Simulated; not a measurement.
System: LiF, charge 0, singlet. LiF (SMILES [F][Li]).
B3LYP-D3(BJ)/def2-TZVP minimum from the program:
```xyz
2

Li     0.0000     0.0000    -1.1712
F      0.0000     0.0000     0.3904
```

Total energies in hartree. Radicals and triplets start from unrestricted determinants; spin-orbit coupling is neglected. Cores are frozen in correlated methods. No relativity. Where a partner has so few electrons that a lower coupled-cluster level is exact, that level stands in.

```csv
species,HF/def2-TZVPP,CCSD(T)/def2-TZVPP,HF/def2-QZVPP,CCSD(T)/def2-QZVPP,CCSDT(Q)/def2-QZVPP
1: LiF (SMILES [Li][F]),-106.98564,-107.26493,-106.99176,-107.29915,-107.29942
2: Li (doublet),-7.43268,-7.43268,-7.43274,-7.43274,-7.43274
3: F (doublet),-99.41180,-99.62506,-99.41589,-99.65118,-99.65148
```

Task: Work out the enthalpy of formation at 298 K (by atomisation, with harmonic B3LYP-D3(BJ) thermal terms and the atoms' measured values of the G2/97 table; no spin-orbit terms) in kcal/mol: take Hartree-Fock from def2-QZVPP, extrapolate the CCSD(T) correlation energy as X^-3 (X = 3, 4), and add CCSDT(Q) - CCSD(T) in def2-QZVPP. The further terms named in the bracket sum to +0.09153 hartree. 1 hartree = 627.51 kcal/mol.

Result: 
Species 1: correlation (64·(-0.30739) - 27·(-0.27929))/37 = -0.32790; step -0.00027; E1 = -106.99176 + (-0.32790) + (-0.00027) = -107.31993
Species 2: correlation (64·(0.00000) - 27·(0.00000))/37 = 0.00000; step +0.00000; E2 = -7.43274 + (0.00000) + (+0.00000) = -7.43274
Species 3: correlation (64·(-0.23529) - 27·(-0.21326))/37 = -0.25137; step -0.00030; E3 = -99.41589 + (-0.25137) + (-0.00030) = -99.66756
+1·E1 -1·E2 -1·E3 +0.09153 = -0.12810 hartree = -80.4 kcal/mol. Measured: -80.1 kcal/mol, -335.1 kJ/mol (G2/97 table in ASE (Curtiss et al.)); atomic spin-orbit terms, which the calculations lack, would raise the computed values. The composite differs from it by -0.3 kcal/mol; core, relativistic and spin-orbit terms are not in it.
